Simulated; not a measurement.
**Data sheet: AlCo (DFT)**

AlCo:
```
AlCo
1.0
    2.82271     0.00000     0.00000
    0.00000     2.82271     0.00000
    0.00000     0.00000     2.82271
Al Co
1 1
Direct
  0.00000   0.00000   0.00000
  0.50000   0.50000   0.50000
```

Space group Pm-3m (No. 221), CsCl type; conventional cell a = 2.8227 Å, b = 2.8227 Å, c = 2.8227 Å, α = 90.00°, β = 90.00°, γ = 90.00°.

Method: plane-wave PAW PBEsol. Geometry: relaxed at this level of theory. Other levels are named where they apply.

Cell and energy:

```yaml
volume_per_atom: 11.25 Å³
density: 6.34 g/cm³
Formation energy from the elements (no fitted shifts): -0.62 eV/atom
```

Electronic structure:

```yaml
electronic_character: metallic (no gap)
Density of states at the Fermi level: 0.32 states/eV per atom (mean over ±0.08 eV)
```

Magnetism:

```yaml
magnetic_order: non-magnetic (starting moments vanished)
```

Mechanics:

```yaml
Bulk modulus (Birch–Murnaghan fit): 194 GPa
Pressure derivative B′: 4.3
Elastic constants (relaxed ions, GPa): C11 = 304, C12 = 138, C44 = 153
mechanical_stability: stable (all eigenvalues of C positive)
hill_bulk_and_shear_moduli: 193 and 120 GPa
Young's modulus: 298 GPa
Poisson's ratio: 0.24
debye_temperature_from_the_elastic_constants: 640 K
```

Measured values beside these (the calculation is for a static lattice, so differences also hold thermal and zero-point effects unless the basis says static lattice):

| quantity | measured | PBEsol | basis and source |
|---|---|---|---|
| a (Å) | 2.861 | 2.823 | room temperature; as given in arXiv:1910.09660 |
| B₀ (GPa) | 162 | 194 | room temperature; as given in arXiv:1910.09660 |
| ΔH_f (eV/atom) | -0.54 | -0.62 | room temperature; 298 K; as given in Amanda Wang, Ryan Kingsbury, Matthew McDermott et al., Scientific Reports (2021), doi:10.1038/s41598-021-94550-5 |

The PBEsol relaxation kept the symmetry of its start. The workflow began spin-polarised and lost its moments. As this level gives no gap, shear constants depend on the k-mesh and smearing (Fermi–Dirac, 0.1 eV here). The references are the lowest solids computed at this level, not always the standard phases.

Potentials: the later of the program's two PAW sets.
